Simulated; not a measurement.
In plane-wave PAW PBE, Au in the fcc (Cu type) structure (Fm-3m) relaxes to a = 4.157 Å. Au has 12 nearest neighbours from 2.94 Å (cuboctahedral).

Electronic character: metallic (no gap). Gap from PBE with spin–orbit coupling: none (metallic).

An equation-of-state fit gives a bulk modulus of 139 GPa.

Measured, for comparison: a (Å) 4.062 [static lattice; 0 K; as given in Daniel Mejia-Rodriguez, S. B. Trickey, Physical review. B. (2018), arXiv:1807.09216] against 4.157; B₀ (GPa) 182 [static lattice; 0 K; as given in Daniel Mejia-Rodriguez, S. B. Trickey, Physical review. B. (2018), arXiv:1807.09216] against 139. The calculation is for a static lattice.

The cell was relaxed with PBE under the symmetry of its start. Scalar-relativistic: spin–orbit coupling is off unless named, which matters more the heavier the elements.

Potentials: the earlier of the program's two PAW sets.
